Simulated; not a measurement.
# Iodine, solid I2 (Cmce) under BLYP: ground state and equation of state

The plan for iodine in the solid I2 (Cmce) structure: relax it, solve it on a dense k-mesh, switch on spin-orbit coupling, then scale the cell to 7 volumes from 88 to 112 % of the relaxed one and try a fit of the equation of state. The k-meshes are 5×5×2 for the relaxation; 7×7×3 for the dense run; 5×5×3 for spin-orbit coupling; 7×7×3 for the volumes. The starting cell is the measured one, from the Crystallography Open Database.

Program: an electronic-structure code. Level of theory: DFT BLYP, plane waves (420 eV) with PAW, scalar-relativistic; PBE-made PAW files. These are calculated values, not measurements.

### Step 1. The structure to begin with

The structure is orthorhombic, space group Cmce (No. 64). Conventional cell: a = 7.159 Å, b = 4.691 Å, c = 9.801 Å, α = 90.00°, β = 90.00°, γ = 90.00°. I (site symmetry m) is surrounded by 1 I at 2.72 Å.

As a file:

```
CELL_PARAMETERS angstrom
3.57945 -2.34575 0.00000
3.57945 2.34575 0.00000
0.00000 0.00000 9.80140
ATOMIC_POSITIONS crystal
I 0.84600 0.15400 0.11742
I 0.65400 0.34600 0.61742
I 0.15400 0.84600 0.88258
I 0.34600 0.65400 0.38258
```

### Step 2. Relaxation of the cell

input.yaml reads:

```yaml
crystal:
  lattice:
    - [3.57945, -2.34575, 0.0]
    - [3.57945, 2.34575, 0.0]
    - [0.0, 0.0, 9.8014]
  atoms:
    - { symbol: I, position: [0.846, 0.154, 0.11742] }
    - { symbol: I, position: [0.654, 0.346, 0.61742] }
    - { symbol: I, position: [0.154, 0.846, 0.88258] }
    - { symbol: I, position: [0.346, 0.654, 0.38258] }
hamiltonian:
  xc: blyp
  pseudopotentials:
    kind: paw
    paw:
      I: "pseudopotentials/I.paw"
basis:
  ecutwfc: 420
  fft_grid_basis: typed
kpoints:
  mp_grid: { grid: [5, 5, 2], shift: [0, 0, 0] }
magnetization:
  spin_polarized: false
scf:
  occupations: { method: fermi_dirac, width: 0.05 }
relax:
  max_steps: 60
  f_tol: 0.01
  cell: {}
```

The program printed, shortened:

```text
Warning: RAYON_NUM_THREADS=4 ignored (pool sized by the plan → 4); use --threads N
[...]
Pseudopotentials: kind: paw
Pseudopotential: I, paw, valence charge 17, recommended cutoff 420 eV (normal), <dir>
Functional definition: BLYP
[...]
Crystal: 4 atoms, lattice volume = 164.595 Å³
Basis set: ecut = 420 eV, 3205 PW (Γ), exchange–correlation on 60×60×144 points (8 copies of the dense FFT grid, shifted against one another)
Bands: 41, of which v1, the nominal top of the filled ones, is band 34 counted from 1 (33 counted from 0)
Symmetry: 8 space group operations
Space group: Cmce (ITA 64), of the structure as read, at distance tolerance 5.5e-5 Å
k-points: 18 of 50
[...]
SCF iter   1: F=—  HF=-30122.376374 eV  |F-HF|=—  |Δ(HF+E_count)|=         —  Δρ=3.79e-3  dr2=2.47e-2  ethr=1.77e-3  ⟨swp⟩=9.1  Hψ=3544  notcnv=0  defer=5
[...]
relax step   1: F+E_penalty+E_count = -30122.37007099 eV  Δ(F+E_penalty+E_count) = +0.000e0 eV  max|allowed force component| = 6.561e-1 eV/Å  Δτ_max = 0.0000 Å  P = +3.894 GPa  Ω = 164.595 Å³  (7 SCF iters, dr2 threshold 1.00e-7 eV, accepted)
[...]
relax step   8: F+E_penalty+E_count = -30122.84704413 eV  Δ(F+E_penalty+E_count) = -3.154e-2 eV  max|allowed force component| = 6.005e-4 eV/Å  Δτ_max = 0.0000 Å  P = +0.282 GPa  Ω = 210.405 Å³  stress off target by 6.86e-1 GPa  SCF on the basis re-selected at this cell (its energy is not [...]
SCF converged after 12 iterations
Free energy (F): -30122.990444 eV
[...]
E sigma→0 (E₀):  -30122.990440 eV
Entropy (-TS):   -0.000008 eV (-0.002 meV/atom)
Fermi energy:    0.291876 eV
[...]
--- Forces (eV/Å), atoms counted from 1 ---
  atom   1  I      0.00000000     0.00089162    -0.00165935
  atom   2  I      0.00000000    -0.00089162    -0.00165935
  atom   3  I     -0.00000000    -0.00089162     0.00165935
  atom   4  I     -0.00000000     0.00089162     0.00165935
[...]
--- Stress (GPa, compression-positive) ---
        0.044633       0.000000      -0.000000
        0.000000       0.004107       0.000000
       -0.000000       0.000000       0.011028
  P = ⅓ Tr σ = 0.0199 GPa (0.199 kbar)
--- Relaxed structure (26 steps of the walk, 25 accepted, 5 SCFs on fresh bases) ---
  F+E_penalty+E_count = -30122.99044385 eV   max|allowed force component| = 1.659e-3 eV/Å   (the final SCF, on the basis selected at the relaxed cell)
  cell:  # Å, volume = 323.5478 Å³
    - [6.480887765161535, -2.4939388358598005, -1.6512354547455373e-32]
    - [6.480887765161535, 2.4939388358598005, -1.8284728228996513e-32]
    - [-4.7641415179024085e-32, -3.702812192743754e-33, 10.008943154607186]
  atoms:
    - { symbol: I, position: [0.852630005458705, 0.147369994541295, 0.12117222148419828] }
    - { symbol: I, position: [0.647369994541295, 0.35263000545870504, 0.621172221484198] }
    - { symbol: I, position: [0.147369994541295, 0.852630005458705, 0.8788277785158012] }
    - { symbol: I, position: [0.35263000545870504, 0.647369994541295, 0.3788277785158016] }
```

It took 45 s on 4 threads of an x86-64 CPU, shared host; peak memory 0.88 GiB.

The steps of the relaxation:

| step | energy change (meV/atom) | largest force (eV/Å) | pressure (GPa) | volume (Å³/atom) | accepted |
| --- | --- | --- | --- | --- | --- |
| 1 | 0.00 | 0.6561 | 3.89 | 41.149 | yes |
| 3 | -97.19 | 0.0316 | 0.49 | 48.817 | yes |
| 5 | -111.04 | 0.0026 | -0.08 | 53.005 | yes |
| 7 | -111.36 | 0.0006 | 0.00 | 52.601 | yes |
| 9 | -124.17 | 0.0017 | 0.24 | 53.833 | yes |
| 11 | -135.03 | 0.0197 | 0.12 | 58.342 | yes |
| 13 | -136.65 | 0.0031 | -0.01 | 60.455 | yes |
| 15 | -140.35 | 0.0052 | 0.22 | 60.175 | yes |
| 17 | -145.27 | 0.0126 | 0.05 | 64.700 | yes |
| 19 | -146.66 | 0.0044 | -0.03 | 69.128 | yes |
| 21 | -146.99 | 0.0017 | 0.01 | 68.326 | yes |
| 23 | -148.83 | 0.0021 | 0.05 | 68.280 | yes |
| 25 | -151.16 | 0.0011 | 0.03 | 72.303 | yes |
| 27 | -152.31 | 0.0020 | 0.00 | 76.657 | yes |
| 29 | -154.27 | 0.0043 | 0.01 | 78.730 | yes |
| 31 | -155.09 | 0.0017 | 0.02 | 80.887 | yes |

Steps that repeat a cell are solved on a basis chosen anew, so their changes of energy are no gain of the relaxation.

The cell of the run, before and after:

|  | before | after | change |
| --- | --- | --- | --- |
| a (Å) | 4.280 | 6.944 | +62.3 % |
| b (Å) | 4.280 | 6.944 | +62.3 % |
| c (Å) | 9.801 | 10.009 | +2.1 % |
| γ (°) | 66.48 | 42.09 | -36.7 % |
| volume (Å³/atom) | 41.149 | 80.887 | +96.6 % |
| shortest distance (Å) | 2.718 | 2.836 | +4.4 % |
| space group (spins left aside) | Cmce | Cmce | same |

Without a dispersion term the weakly bound parts drift apart on a nearly flat energy curve, so this spacing is not a real equilibrium.

### Step 3. Single point on a dense mesh

input.yaml reads:

```yaml
crystal:
  lattice:
    - [6.4808877652, -2.4939388359, 0.0]
    - [6.4808877652, 2.4939388359, 0.0]
    - [0.0, 0.0, 10.0089431546]
  atoms:
    - { symbol: I, position: [0.8526300055, 0.1473699945, 0.1211722215] }
    - { symbol: I, position: [0.6473699945, 0.3526300055, 0.6211722215] }
    - { symbol: I, position: [0.1473699945, 0.8526300055, 0.8788277785] }
    - { symbol: I, position: [0.3526300055, 0.6473699945, 0.3788277785] }
hamiltonian:
  xc: blyp
  pseudopotentials:
    kind: paw
    paw:
      I: "pseudopotentials/I.paw"
basis:
  ecutwfc: 420
  fft_grid_basis: typed
kpoints:
  mp_grid: { grid: [7, 7, 3], shift: [0, 0, 0] }
magnetization:
  spin_polarized: false
scf:
  occupations: { method: fermi_dirac, width: 0.05 }
```

The program printed, shortened:

```text
Warning: RAYON_NUM_THREADS=4 ignored (pool sized by the plan → 4); use --threads N
[...]
[... 3 set-up lines as earlier in the session ...]
[...]
Crystal: 4 atoms, lattice volume = 323.548 Å³
Basis set: ecut = 420 eV, 6357 PW (Γ), exchange–correlation on 96×96×144 points (8 copies of the dense FFT grid, shifted against one another)
Bands: 39, of which v1, the nominal top of the filled ones, is band 34 counted from 1 (33 counted from 0)
[... 1 set-up line as earlier in the session ...]
Space group: Cmce (ITA 64), of the structure as read, at distance tolerance 6.9e-5 Å
k-points: 32 of 147
[...]
SCF iter   1: F=—  HF=-30123.004063 eV  |F-HF|=—  |Δ(HF+E_count)|=         —  Δρ=2.06e-3  dr2=1.10e-2  ethr=1.77e-3  ⟨swp⟩=10.8  Hψ=6138  notcnv=0
[...]
SCF iter   7: F=-30122.993844 eV  HF=-30122.993844 eV  |F-HF|=4.37e-8  |Δ(HF+E_count)|=   1.92e-7  Δρ=4.27e-6  dr2=8.20e-8  ethr=1.47e-10  ⟨swp⟩=1.4  Hψ=3661  notcnv=0
[...]
SCF converged after 7 iterations
Free energy (F): -30122.993844 eV
[...]
E sigma→0 (E₀):  -30122.993841 eV
Entropy (-TS):   -0.000007 eV (-0.002 meV/atom)
Fermi energy:    0.281854 eV
[...]
```

Wall time 3.6 s (4 threads of an x86-64 CPU, shared host); peak memory 0.9 GiB.

### Step 4. Spin-orbit coupling switched on

input.yaml: that of step 3 with these lines changed.

```diff
@@ -13,3 +13,3 @@
   pseudopotentials:
-    kind: paw
+    kind: paw_fr
     paw:
@@ -20,5 +20,6 @@
 kpoints:
-  mp_grid: { grid: [7, 7, 3], shift: [0, 0, 0] }
+  mp_grid: { grid: [5, 5, 3], shift: [0, 0, 0] }
 magnetization:
-  spin_polarized: false
+  noncollinear: true
+  spin_orbit: true
 scf:
```

The program printed, shortened:

```text
Warning: RAYON_NUM_THREADS=4 ignored (pool sized by the plan → 4); use --threads N
[...]
Pseudopotentials: kind: paw_fr
Pseudopotential: I, paw_fr, valence charge 17, recommended cutoff 420 eV (normal), <dir>
[... 1 set-up line as earlier in the session ...]
[...]
non-collinear run that drives no moment, with spin-orbit: no starting moment large enough to seed its density (crystal.atoms[].spin), no starting occupations that ask for one, no magnetisation constraint and no magnetic field, so the semilocal B_xc is pinned to zero
Crystal: 4 atoms, lattice volume = 323.548 Å³
Basis set: ecut = 420 eV, 6357 PW (Γ), exchange–correlation on 96×96×144 points (8 copies of the dense FFT grid, shifted against one another)
Bands: 82, of which v1, the nominal top of the filled ones, is band 68 counted from 1 (67 counted from 0)
Symmetry: 8 space group operations + 8 with time reversal
[...]
spin=Noncollinear: Resta preconditioning applied to the charge; magnetization (m_x, m_y, m_z) channels mix plain (no charge-response kernel on spin).
[...]
SCF iter   8: F=-30135.530903 eV  HF=-30135.530903 eV  |F-HF|=1.86e-8  |Δ(HF+E_count)|=   6.57e-8  Δρ=1.23e-6  dr2=4.95e-9  dr2_m=0.00e0 (ungated)  ethr=1.47e-10  |M|=0.00e0 ∫|m|=0.00e0 μB  |m|>n=0.0e0 m-floor=0.0e0 τ_xc=0.0e0  ⟨swp⟩=3.0  Hψ=1674  notcnv=0
[...]
SCF converged after 8 iterations
Magnetization: |M| = 0.0000 μB,  M = (+0.0000, +0.0000, +0.0000) μB
Absolute magnetization: 0.0000 μB (∫|m|)
  site 0: m = (+0.0000, +0.0000, +0.0000) μB, |m| = 0.0000 μB  (R = 1.17 Å)
  site 1: m = (+0.0000, +0.0000, +0.0000) μB, |m| = 0.0000 μB  (R = 1.17 Å)
  site 2: m = (+0.0000, +0.0000, +0.0000) μB, |m| = 0.0000 μB  (R = 1.17 Å)
  site 3: m = (+0.0000, +0.0000, +0.0000) μB, |m| = 0.0000 μB  (R = 1.17 Å)
Free energy (F): -30135.530903 eV
[...]
E sigma→0 (E₀):  -30135.530886 eV
Entropy (-TS):   -0.000035 eV (-0.009 meV/atom)
Fermi energy:    0.374153 eV
[...]
```

Wall time 12 s (4 threads of an x86-64 CPU, shared host); peak memory 2 GiB.

With and without spin-orbit coupling:

|  | scalar-relativistic | with spin-orbit coupling |
| --- | --- | --- |
| k-mesh | 7×7×3 | 5×5×3 |
| gap on the mesh | 1.06 eV | 0.92 eV |

The meshes differ, so small differences between the columns need not come from spin-orbit coupling.

### Step 5. Equation of state: 88 %

input.yaml reads:

```yaml
crystal:
  lattice:
    - [6.2105308659, -2.3899016121, 0.0]
    - [6.2105308659, 2.3899016121, 0.0]
    - [0.0, 0.0, 9.5914097958]
  atoms:
    - { symbol: I, position: [0.8526300055, 0.1473699945, 0.1211722215] }
    - { symbol: I, position: [0.6473699945, 0.3526300055, 0.6211722215] }
    - { symbol: I, position: [0.1473699945, 0.8526300055, 0.8788277785] }
    - { symbol: I, position: [0.3526300055, 0.6473699945, 0.3788277785] }
hamiltonian:
  xc: blyp
  pseudopotentials:
    kind: paw
    paw:
      I: "pseudopotentials/I.paw"
basis:
  ecutwfc: 420
  fft_grid_basis: typed
kpoints:
  mp_grid: { grid: [7, 7, 3], shift: [0, 0, 0] }
magnetization:
  spin_polarized: false
scf:
  occupations: { method: fermi_dirac, width: 0.05 }
output:
  stress: true
```

The program printed, shortened:

```text
Warning: RAYON_NUM_THREADS=4 ignored (pool sized by the plan → 4); use --threads N
[...]
[... 3 set-up lines as earlier in the session ...]
[...]
Crystal: 4 atoms, lattice volume = 284.722 Å³
Basis set: ecut = 420 eV, 5535 PW (Γ), exchange–correlation on 90×90×144 points (8 copies of the dense FFT grid, shifted against one another)
Bands: 39, of which v1, the nominal top of the filled ones, is band 34 counted from 1 (33 counted from 0)
[... 1 set-up line as earlier in the session ...]
Space group: Cmce (ITA 64), of the structure as read, at distance tolerance 6.6e-5 Å
k-points: 32 of 147
[...]
SCF iter   1: F=—  HF=-30122.804940 eV  |F-HF|=—  |Δ(HF+E_count)|=         —  Δρ=2.46e-3  dr2=1.14e-2  ethr=1.77e-3  ⟨swp⟩=10.4  Hψ=6175  notcnv=0
[...]
SCF iter   7: F=-30122.804299 eV  HF=-30122.804299 eV  |F-HF|=5.29e-8  |Δ(HF+E_count)|=   5.13e-8  Δρ=4.27e-6  dr2=8.32e-8  ethr=1.47e-10  ⟨swp⟩=3.8  Hψ=4579  notcnv=0
[...]
SCF converged after 7 iterations
Free energy (F): -30122.804299 eV
[...]
E sigma→0 (E₀):  -30122.804299 eV
Entropy (-TS):   -0.000001 eV (-0.000 meV/atom)
Fermi energy:    1.434056 eV
[...]
--- Stress (GPa, compression-positive) ---
        0.064795       0.000000       0.000000
        0.000000       1.795678       0.000000
        0.000000       0.000000       3.427458
  P = ⅓ Tr σ = 1.7626 GPa (17.626 kbar)
```

Run time: 3 s. Hardware: 4 threads of an x86-64 CPU, shared host; peak memory 0.89 GiB.

(Continued in part 2 of 2.)
